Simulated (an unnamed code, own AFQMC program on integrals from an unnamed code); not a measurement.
# AlC (quartet): AFQMC on the coupled-cluster ladder at distance Al1–C2 = 2.372 Å, cc-pVDZ

Aim: compute AlC (quartet) with auxiliary-field quantum Monte Carlo on the same integrals as coupled cluster, and set the energies side by side.

The runs use the unnamed code, Gaussian basis, and an in-house AFQMC program on its integrals; all values are calculated; cc-pVDZ, frozen cores.

Plan: Full CI; PBE (unrestricted); r2SCAN (unrestricted); PBE0 (unrestricted); B3LYP (unrestricted); wB97M-V (unrestricted); CCSD(T) on UHF; B2PLYP (unrestricted); Full CI; Full CI (sextet); CCSDT(Q) on UHF; CCSDTQ on UHF; Free-projection AFQMC, first-order trial on UHF.

5 further runs of the same task are left out: 5 that didn't finish.

### 1 The geometry

The geometry derives from a PBE0/def2-TZVP stationary point (not a proven minimum). One bond is set to the value named and the two fragments are kept rigid.

2 atoms, charge 0, spin multiplicity 4.

Atoms are counted from 1 here; the program's logs count them from 0.

Bond lengths: Al1–C2 2.372 Å.

### 2 Full CI

in.yaml reads:

```yaml
crystal:
  periodic: [false, false, false]
  atoms:
    - {symbol: Al, position_ang: [0.000000, 0.000000, 0.000000]}
    - {symbol: C, position_ang: [0.000000, 0.000000, 2.372000]}
basis:
  gaussian: {orbitals: cc-pVDZ}
magnetization: {spin_polarized: false, initial_magnetization: 3}
correlation: {method: fci, electrons: outside_noble_gas}
```

Command:

```console
dft run in.yaml --threads 1 --pin off --events-out ev --progress --plain --max-ram 16896MiB --backend cuda --devices 0, --max-vram 18GiB
```

Log:

```text
Functional definition: HF
  name "HF"
  cite "Fock, Z. Phys. 61, 126 (1930) doi:10.1007/BF01340294"
  parent pbe
  exchange = exact_x
  correlation = 0
577 factors; integrals over basis functions are off by at most 1.0e-7 eV
mean field evaluation 1: about -7607.9784 eV, gradient 7.7e0 eV
mean field evaluation 2: about -7607.9799 eV, gradient 7.7e0 eV
mean field evaluation 4: about -7608.9250 eV, gradient 3.5e0 eV
mean field evaluation 8: about -7609.1053 eV, gradient 2.2e-1 eV
mean field evaluation 16: about -7606.4747 eV, gradient 9.2e-1 eV
mean field evaluation 32: about -7606.4824 eV, gradient 2.2e-5 eV
mean field -7609.10631914 eV, -279.6294995910 hartree, gradient 2.9e-6 eV, S^2 3.750000; 3 other end points of the search recorded, 0 dependent functions left out
mean field evaluation 64: about -7604.4647 eV, gradient 7.4e0 eV
determinant -7609.10631914 eV, -279.6294995910 hartree, with singles and doubles -7612.89343736 eV, -279.7686736183 hartree
determinant -7606.48242090 eV, -279.5330731090 hartree, with singles and doubles -7610.38321527 eV, -279.6764246583 hartree
6 core orbitals not correlated: weight in the atoms' cores, before any rotation towards them, 1.000 or more for the frozen orbitals, at most 0.000 for the correlated occupied ones
reference -7609.10631914 eV, -279.6294995910 hartree; 5, 2 occupied and 21, 24 virtual orbitals, 577 factors
state -7613.08451264 eV, -279.7756955055 hartree
Total energy: -7613.08451264 eV, -279.7756955055 hartree
```

Wall time 25 s (1 × NVIDIA H100 80GB HBM3 with 1 thread of AMD EPYC 7R13 (Zen 3), shared host); peak host memory 1.5 GiB.

From the report: 5,352,180 determinants, symmetry A2.

### 3 PBE (unrestricted)

in.yaml reads:

```yaml
crystal:
  periodic: [false, false, false]
  atoms:
    - {symbol: Al, position_ang: [0.000000, 0.000000, 0.000000]}
    - {symbol: C, position_ang: [0.000000, 0.000000, 2.372000]}
basis:
  gaussian: {orbitals: cc-pVDZ}
magnetization: {spin_polarized: true, initial_magnetization: 3}
hamiltonian: {xc: {name: PBE}}
output: {orbitals: {seedname: orbitals}}
```

Command:

```console
dft run in.yaml --threads 1 --pin off --events-out ev --progress --plain --max-ram 5632MiB --backend cpu
```

Log:

```text
Functional definition: PBE
  name "PBE"
  cite "Perdew, Burke & Ernzerhof, Phys. Rev. Lett. 77, 3865 (1996) doi:10.1103/PhysRevLett.77.3865"
  parent pbe
  parameter kappa = 0.804
  parameter beta = 0.06672455060314922
  exchange = pbe_x(kappa = kappa, mu = beta*pi^2/3)
  correlation = pbe_c(beta = beta)
315 factors; integrals over basis functions are off by at most 7.0e-4 eV
mean field evaluation 1: about -7617.3971 eV, gradient 2.4e1 eV
mean field evaluation 2: about -7563.8887 eV, gradient 5.9e1 eV
mean field evaluation 4: about -7622.5001 eV, gradient 3.6e0 eV
mean field evaluation 8: about -7622.6604 eV, gradient 8.9e-2 eV
mean field evaluation 16: about -7622.6604 eV, gradient 9.6e-6 eV
mean field -7622.66043752 eV, -280.1276042540 hartree, gradient 9.6e-6 eV, S^2 3.752255; 0 other end points of the search recorded, 0 dependent functions left out
reference -7622.66046553 eV, -280.1276052834 hartree; 11, 8 occupied and 21, 24 virtual orbitals, 315 factors
Total energy: -7622.66046553 eV, -280.1276052834 hartree
```

Run time: 0.42 s. Hardware: 1 thread of AMD EPYC 7R13 (Zen 3), shared host; peak memory 1.5 GiB.

From the report: ⟨S²⟩ of the determinant 3.752 (pure quartet: 3.75).

### 4 r2SCAN (unrestricted)

in.yaml, as its differences from that of step 3:

```diff
@@ -8,3 +8,2 @@
 magnetization: {spin_polarized: true, initial_magnetization: 3}
-hamiltonian: {xc: {name: PBE}}
-output: {orbitals: {seedname: orbitals}}
+hamiltonian: {xc: {name: r2SCAN}}
```

The command is unchanged.

Log:

```text
Functional definition: r2SCAN
  name "r2SCAN"
  cite "Furness, Kaplan, Ning, Perdew & Sun, J. Phys. Chem. Lett. 11, 8208 (2020) doi:10.1021/acs.jpclett.0c02405"
  cite "Furness, Kaplan, Ning, Perdew & Sun, J. Phys. Chem. Lett. 11, 9248 (2020) doi:10.1021/acs.jpclett.0c03077"
  parent r2scan
  parameter k0 = 0.174
  parameter k1 = 0.065
  parameter a1 = 4.9479
  exchange = r2scan_x(k0 = k0, k1 = k1, a1 = a1)
  correlation = r2scan_c
315 factors; integrals over basis functions are off by at most 7.0e-4 eV
mean field evaluation 1: about -7622.2337 eV, gradient 2.1e1 eV
mean field evaluation 2: about -7578.2699 eV, gradient 5.6e1 eV
mean field evaluation 4: about -7626.3356 eV, gradient 1.7e0 eV
mean field evaluation 8: about -7626.3784 eV, gradient 5.4e-2 eV
mean field evaluation 16: about -7626.3784 eV, gradient 5.7e-5 eV
mean field -7626.37841371 eV, -280.2642373589 hartree, gradient 5.7e-5 eV, S^2 3.754839; 0 other end points of the search recorded, 0 dependent functions left out
reference -7626.37842502 eV, -280.2642377746 hartree; 11, 8 occupied and 21, 24 virtual orbitals, 315 factors
Total energy: -7626.37842502 eV, -280.2642377746 hartree
```

It took 0.87 s on 1 thread of AMD EPYC 7R13 (Zen 3), shared host; peak memory 1.5 GiB.

From the report: ⟨S²⟩ of the determinant 3.755 (pure quartet: 3.75).

### 5 PBE0 (unrestricted)

in.yaml, as its differences from that of step 4:

```diff
@@ -8,2 +8,3 @@
 magnetization: {spin_polarized: true, initial_magnetization: 3}
-hamiltonian: {xc: {name: r2SCAN}}
+hamiltonian: {xc: {name: PBE0}}
+output: {orbitals: {seedname: orbitals}}
```

Launched as before.

Log:

```text
Functional definition: PBE0
  name "PBE0"
  cite "Adamo & Barone, J. Chem. Phys. 110, 6158 (1999) doi:10.1063/1.478522"
  cite "Perdew, Burke & Ernzerhof, Phys. Rev. Lett. 77, 3865 (1996) doi:10.1103/PhysRevLett.77.3865"
  parent pbe
  parameter a = 0.25
  parameter kappa = 0.804
  parameter beta = 0.06672455060314922
  exchange = (1 - a)*pbe_x(kappa = kappa, mu = beta*pi^2/3) + a*exact_x
  correlation = pbe_c(beta = beta)
315 factors; integrals over basis functions are off by at most 7.0e-4 eV
mean field evaluation 1: about -7620.1995 eV, gradient 1.8e1 eV
mean field evaluation 2: about -7595.3116 eV, gradient 4.7e1 eV
mean field evaluation 4: about -7623.2794 eV, gradient 6.1e-1 eV
mean field evaluation 8: about -7623.3037 eV, gradient 4.1e-2 eV
mean field evaluation 16: about -7623.3037 eV, gradient 8.2e-5 eV
mean field -7623.30371833 eV, -280.1512443876 hartree, gradient 8.2e-5 eV, S^2 3.753969; 0 other end points of the search recorded, 0 dependent functions left out
reference -7623.30373958 eV, -280.1512451687 hartree; 11, 8 occupied and 21, 24 virtual orbitals, 315 factors
Total energy: -7623.30373958 eV, -280.1512451687 hartree
```

It took 0.51 s on 1 thread of AMD EPYC 7R13 (Zen 3), shared host; peak memory 1.5 GiB.

From the report: ⟨S²⟩ of the determinant 3.754 (pure quartet: 3.75).

### 6 B3LYP (unrestricted)

in.yaml, as its differences from that of step 5:

```diff
@@ -8,3 +8,2 @@
 magnetization: {spin_polarized: true, initial_magnetization: 3}
-hamiltonian: {xc: {name: PBE0}}
-output: {orbitals: {seedname: orbitals}}
+hamiltonian: {xc: {name: B3LYP}}
```

Launched as before.

Log:

```text
Functional definition: B3LYP
  name "B3LYP"
  cite "Stephens, Devlin, Chabalowski & Frisch, J. Phys. Chem. 98, 11623 (1994) doi:10.1021/j100096a001"
  cite "Becke, Phys. Rev. A 38, 3098 (1988) doi:10.1103/PhysRevA.38.3098"
  cite "Lee, Yang & Parr, Phys. Rev. B 37, 785 (1988) doi:10.1103/PhysRevB.37.785"
  cite "Vosko, Wilk & Nusair, Can. J. Phys. 58, 1200 (1980) doi:10.1139/p80-159"
  parameter a0 = 0.2
  parameter ax = 0.72
  parameter ac = 0.81
  exchange = (1 - a0 - ax)*slater_x + ax*b88_x + a0*exact_x
  correlation = (1 - ac)*vwn_rpa_c + ac*lyp_c
315 factors; integrals over basis functions are off by at most 7.0e-4 eV
mean field evaluation 1: about -7624.6127 eV, gradient 2.0e1 eV
mean field evaluation 2: about -7591.7079 eV, gradient 5.2e1 eV
mean field evaluation 4: about -7628.3076 eV, gradient 8.4e-1 eV
mean field evaluation 8: about -7628.3312 eV, gradient 4.1e-2 eV
mean field evaluation 16: about -7628.3313 eV, gradient 1.9e-5 eV
mean field -7628.33125690 eV, -280.3360030223 hartree, gradient 1.9e-5 eV, S^2 3.753877; 0 other end points of the search recorded, 0 dependent functions left out
reference -7628.33142154 eV, -280.3360090729 hartree; 11, 8 occupied and 21, 24 virtual orbitals, 315 factors
Total energy: -7628.33142154 eV, -280.3360090729 hartree
```

Run time: 0.51 s. Hardware: 1 thread of AMD EPYC 7R13 (Zen 3), shared host; peak memory 1.5 GiB.

From the report: ⟨S²⟩ of the determinant 3.754 (pure quartet: 3.75).

### 7 wB97M-V (unrestricted)

in.yaml, as its differences from that of step 6:

```diff
@@ -8,2 +8,3 @@
 magnetization: {spin_polarized: true, initial_magnetization: 3}
-hamiltonian: {xc: {name: B3LYP}}
+hamiltonian: {xc: {name: wB97M-V}}
+output: {orbitals: {seedname: orbitals}}
```

Same command.

Log:

```text
Functional definition: wB97M-V
  name "wB97M-V"
  cite "Mardirossian & Head-Gordon, J. Chem. Phys. 144, 214110 (2016) doi:10.1063/1.4952647"
  cite "Becke, J. Chem. Phys. 107, 8554 (1997) doi:10.1063/1.475007"
  cite "Vydrov & Van Voorhis, J. Chem. Phys. 133, 244103 (2010) doi:10.1063/1.3521275"
  # Of w^i u^j: cxij and so on, Table III.
  parameter omega = 0.3/bohr
  parameter cx = 0.15
  parameter cx01 = 1.007
  parameter cx10 = 0.259
  parameter css00 = 0.443
  parameter css04 = -1.437
  parameter css10 = -4.535
  parameter css20 = -3.390
  parameter css43 = 4.278
  parameter cos00 = 1.000
  parameter cos10 = 1.358
  parameter cos20 = 2.924
  parameter cos21 = -8.812
  parameter cos60 = -1.390
  parameter cos61 = 9.142
  parameter b = 6.0
  parameter c = 0.01
  gx(w, u) = 1 - cx + cx01*u + cx10*w
  gss(w, u) = css00 + css04*u^4 + css10*w + css20*w^2 + css43*w^4*u^3
  gos(w, u) = cos00 + cos10*w + (cos20 + cos21*u)*w^2 + (cos60 + cos61*u)*w^6
  exchange = spin_sum(e_x_unif_sr(omega)*gx(b97_w, b97_u_x)) + cx*exact_x_sr(omega) + exact_x_lr(omega)
  correlation = spin_sum(e_c_pw_mod_same_spin*gss(b97_w, b97_u_same))
      + integral(e_c_pw_mod_opposite_spin*gos(b97_w_opposite, b97_u_opposite)) + vv10(b, c)
315 factors; integrals over basis functions are off by at most 7.0e-4 eV
105 factors; integrals over basis functions are off by at most 4.3e-5 eV
mean field evaluation 1: about -7625.0527 eV, gradient 1.5e1 eV
mean field evaluation 2: about -7625.0424 eV, gradient 1.6e1 eV
mean field evaluation 4: about -7627.1054 eV, gradient 4.0e-1 eV
mean field evaluation 8: about -7627.1239 eV, gradient 4.6e-2 eV
mean field evaluation 16: about -7627.1240 eV, gradient 8.9e-5 eV
mean field -7627.12398554 eV, -280.2916366181 hartree, gradient 8.9e-5 eV, S^2 3.753328; 0 other end points of the search recorded, 0 dependent functions left out
reference -7627.12401554 eV, -280.2916377207 hartree; 11, 8 occupied and 21, 24 virtual orbitals, 315 factors
Total energy: -7627.12401554 eV, -280.2916377207 hartree
```

Wall time 1.8 s (1 thread of AMD EPYC 7R13 (Zen 3), shared host); peak memory 1.5 GiB.

From the report: ⟨S²⟩ of the determinant 3.753 (pure quartet: 3.75).

### 8 CCSD(T) on UHF

in.yaml, as its differences from that of step 7:

```diff
@@ -8,3 +8,2 @@
 magnetization: {spin_polarized: true, initial_magnetization: 3}
-hamiltonian: {xc: {name: wB97M-V}}
-output: {orbitals: {seedname: orbitals}}
+correlation: {method: ccsd_t, electrons: outside_noble_gas, hamiltonian_folder: ham}
```

Command:

```console
dft run in.yaml --threads 1 --pin off --events-out ev --progress --plain --max-ram 16896MiB --backend cuda --devices 0, --max-vram 18GiB
```

Log:

```text
Functional definition: HF
  name "HF"
  cite "Fock, Z. Phys. 61, 126 (1930) doi:10.1007/BF01340294"
  parent pbe
  exchange = exact_x
  correlation = 0
315 factors; integrals over basis functions are off by at most 7.0e-4 eV
mean field evaluation 1: about -7607.8714 eV, gradient 9.8e0 eV
mean field evaluation 2: about -7607.8727 eV, gradient 9.8e0 eV
mean field evaluation 4: about -7609.0522 eV, gradient 1.6e0 eV
mean field evaluation 8: about -7609.1593 eV, gradient 1.0e-1 eV
mean field evaluation 16: about -7609.1223 eV, gradient 8.3e-1 eV
mean field evaluation 32: about -7608.0925 eV, gradient 8.5e0 eV
mean field evaluation 64: about -7608.0925 eV, gradient 8.5e0 eV
mean field evaluation 96: about -7606.2545 eV, gradient 4.8e0 eV
mean field evaluation 128: about -7600.9159 eV, gradient 6.1e0 eV
mean field evaluation 160: about -7606.6187 eV, gradient 2.8e0 eV
mean field evaluation 192: about -7607.6729 eV, gradient 1.6e0 eV
mean field evaluation 224: about -7606.7191 eV, gradient 8.5e-2 eV
mean field evaluation 256: about -7605.8272 eV, gradient 2.3e-2 eV
mean field evaluation 288: about -7604.1198 eV, gradient 3.6e-2 eV
mean field evaluation 320: about -7606.7281 eV, gradient 9.9e-2 eV
mean field evaluation 352: about -7606.7274 eV, gradient 2.7e-4 eV
mean field -7609.15968105 eV, -279.6314606048 hartree, gradient 1.6e-6 eV, S^2 3.760054; 10 other end points of the search recorded, 0 dependent functions left out
determinant -7609.15968105 eV, -279.6314606048 hartree, with singles and doubles -7612.89688623 eV, -279.7688003619 hartree
determinant -7606.75233779 eV, -279.5429923718 hartree, with singles and doubles -7610.24377854 eV, -279.6713004527 hartree
determinant -7606.72740129 eV, -279.5420759723 hartree, with singles and doubles -7610.33115166 eV, -279.6745113558 hartree
determinant -7606.71986299 eV, -279.5417989448 hartree, with singles and doubles -7610.37065313 eV, -279.6759630080 hartree
determinant -7606.70497729 eV, -279.5412519056 hartree, with singles and doubles -7610.38509272 eV, -279.6764936532 hartree
determinant -7605.82722294 eV, -279.5089950282 hartree, with singles and doubles -7609.90755331 eV, -279.6589444034 hartree
6 core orbitals not correlated: weight in the atoms' cores, before any rotation towards them, 1.000 or more for the frozen orbitals, at most 0.000 for the correlated occupied ones
reference -7609.15968105 eV, -279.6314606048 hartree; 5, 2 occupied and 21, 24 virtual orbitals, 315 factors
second order -2.85401627 eV of doubles, -0.00000000 eV of singles
cycle   1  -3.73667630 eV  change    5.3e-4 eV  update   2.1e-3
cycle   2  -3.73688836 eV  change   -2.1e-4 eV  update   1.5e-3
cycle   3  -3.73712868 eV  change   -2.4e-4 eV  update   8.3e-4
cycle   4  -3.73772382 eV  change   -6.0e-4 eV  update   4.4e-4
cycle   5  -3.73821342 eV  change   -4.9e-4 eV  update   1.3e-4
cycle   6  -3.73842941 eV  change   -2.2e-4 eV  update   6.1e-5
cycle   7  -3.73846227 eV  change   -3.3e-5 eV  update   2.3e-5
cycle   8  -3.73845007 eV  change    1.2e-5 eV  update   8.3e-6
cycle   9  -3.73844646 eV  change    3.6e-6 eV  update   2.2e-6
perturbative correction -0.13027298 eV, -0.0047874438 hartree
Total energy: -7613.02840049 eV, -279.7736334221 hartree
```

Wall time 4.7 s (1 × NVIDIA H100 80GB HBM3 with 1 thread of AMD EPYC 7R13 (Zen 3), shared host); peak host memory 1.5 GiB.

From the report: ⟨S²⟩ of the determinant 3.760 (pure quartet: 3.75); correlation -3.8687 eV; T1 0.041; largest double amplitude 0.07.

This run also writes the integrals to the folder ham.

### 9 B2PLYP (unrestricted)

in.yaml, as its differences from that of step 8:

```diff
@@ -8,2 +8,3 @@
 magnetization: {spin_polarized: true, initial_magnetization: 3}
-correlation: {method: ccsd_t, electrons: outside_noble_gas, hamiltonian_folder: ham}
+hamiltonian: {xc: {name: B2PLYP}}
+correlation: {electrons: outside_noble_gas}
```

Command:

```console
dft run in.yaml --threads 1 --pin off --events-out ev --progress --plain --max-ram 5632MiB --backend cpu
```

Log:

```text
Functional definition: B2PLYP
  name "B2PLYP"
  cite "Grimme, J. Chem. Phys. 124, 034108 (2006) doi:10.1063/1.2148954"
  cite "Becke, Phys. Rev. A 38, 3098 (1988) doi:10.1103/PhysRevA.38.3098"
  cite "Lee, Yang & Parr, Phys. Rev. B 37, 785 (1988) doi:10.1103/PhysRevB.37.785"
  parameter a = 0.53
  parameter c = 0.27
  exchange = (1 - a)*b88_x + a*exact_x
  correlation = (1 - c)*lyp_c + c*(mp2_os + mp2_ss)
315 factors; integrals over basis functions are off by at most 7.0e-4 eV
mean field evaluation 1: about -7620.3520 eV, gradient 1.4e1 eV
mean field evaluation 2: about -7620.3879 eV, gradient 1.4e1 eV
mean field evaluation 4: about -7622.3350 eV, gradient 1.4e0 eV
mean field evaluation 8: about -7622.4059 eV, gradient 8.5e-2 eV
mean field evaluation 16: about -7622.4061 eV, gradient 1.2e-4 eV
mean field -7622.40609077 eV, -280.1182571835 hartree, gradient 4.9e-6 eV, S^2 3.756875; 0 other end points of the search recorded, 0 dependent functions left out
6 core orbitals not correlated: weight in the atoms' cores, before any rotation towards them, 1.000 or more for the frozen orbitals, at most 0.000 for the correlated occupied ones
reference -7622.40619793 eV, -280.1182611216 hartree; 5, 2 occupied and 21, 24 virtual orbitals, 315 factors
second order -3.87401169 eV of doubles, -0.00000000 eV of singles
Total energy: -7623.45218109 eV, -280.1567002935 hartree
```

Run time: 0.64 s. Hardware: 1 thread of AMD EPYC 7R13 (Zen 3), shared host; peak memory 1.5 GiB.

From the report: ⟨S²⟩ of the determinant 3.757 (pure quartet: 3.75).

### 10 Full CI

in.yaml reads:

```yaml
hamiltonian:
  integrals:
    folder: ../ham
correlation: {method: fci}
```

Command:

```console
dft run in.yaml --threads 1 --pin off --events-out ev --progress --plain --max-ram 16896MiB --backend cuda --devices 0, --max-vram 18GiB
```

Log:

```text
Functional definition: HF
  name "HF"
  cite "Fock, Z. Phys. 61, 126 (1930) doi:10.1007/BF01340294"
  parent pbe
  exchange = exact_x
  correlation = 0
reference -7609.15968105 eV, -279.6314606048 hartree; 5, 2 occupied and 21, 24 virtual orbitals, 315 factors
state -7613.08588937 eV, -279.7757460995 hartree
Total energy: -7613.08588937 eV, -279.7757460995 hartree
```

Run time: 14 s. Hardware: 1 × NVIDIA H100 80GB HBM3 with 1 thread of AMD EPYC 7R13 (Zen 3), shared host; peak host memory 1.5 GiB.

From the report: 5,352,180 determinants.

### 11 Full CI (sextet)

in.yaml reads:

```yaml
crystal:
  periodic: [false, false, false]
  atoms:
    - {symbol: Al, position_ang: [0.000000, 0.000000, 0.000000]}
    - {symbol: C, position_ang: [0.000000, 0.000000, 2.372000]}
basis:
  gaussian: {orbitals: cc-pVDZ}
magnetization: {spin_polarized: false, initial_magnetization: 5}
correlation: {method: fci, electrons: outside_noble_gas}
```

The command is unchanged.

Log:

```text
Functional definition: HF
  name "HF"
  cite "Fock, Z. Phys. 61, 126 (1930) doi:10.1007/BF01340294"
  parent pbe
  exchange = exact_x
  correlation = 0
577 factors; integrals over basis functions are off by at most 1.0e-7 eV
mean field evaluation 1: about -7605.1970 eV, gradient 8.9e0 eV
mean field evaluation 2: about -7605.1999 eV, gradient 8.9e0 eV
mean field evaluation 4: about -7606.4261 eV, gradient 2.2e0 eV
mean field evaluation 8: about -7606.5174 eV, gradient 2.8e-1 eV
mean field evaluation 16: about -7600.4530 eV, gradient 1.1e1 eV
mean field evaluation 32: about -7606.5194 eV, gradient 3.0e-2 eV
mean field evaluation 64: about -7603.8713 eV, gradient 1.7e0 eV
mean field evaluation 96: about -7603.6217 eV, gradient 2.4e-6 eV
mean field -7606.51937884 eV, -279.5344312884 hartree, gradient 1.2e-6 eV, S^2 8.750000; 6 other end points of the search recorded, 0 dependent functions left out
determinant -7606.51937884 eV, -279.5344312884 hartree, with singles and doubles -7609.33638627 eV, -279.6379544020 hartree
determinant -7603.62169564 eV, -279.4279433947 hartree, with singles and doubles -7606.76788888 eV, -279.5435638638 hartree
6 core orbitals not correlated: weight in the atoms' cores, before any rotation towards them, 1.000 or more for the frozen orbitals, at most 0.000 for the correlated occupied ones
reference -7606.51937884 eV, -279.5344312884 hartree; 6, 1 occupied and 20, 25 virtual orbitals, 577 factors
state -7609.47806836 eV, -279.6431611227 hartree
Total energy: -7609.47806836 eV, -279.6431611227 hartree
```

It took 9 s on 1 × NVIDIA H100 80GB HBM3 with 1 thread of AMD EPYC 7R13 (Zen 3), shared host; peak host memory 1.5 GiB.

From the report: 1,496,572 determinants, symmetry B2.

[end of part 1 of 2]
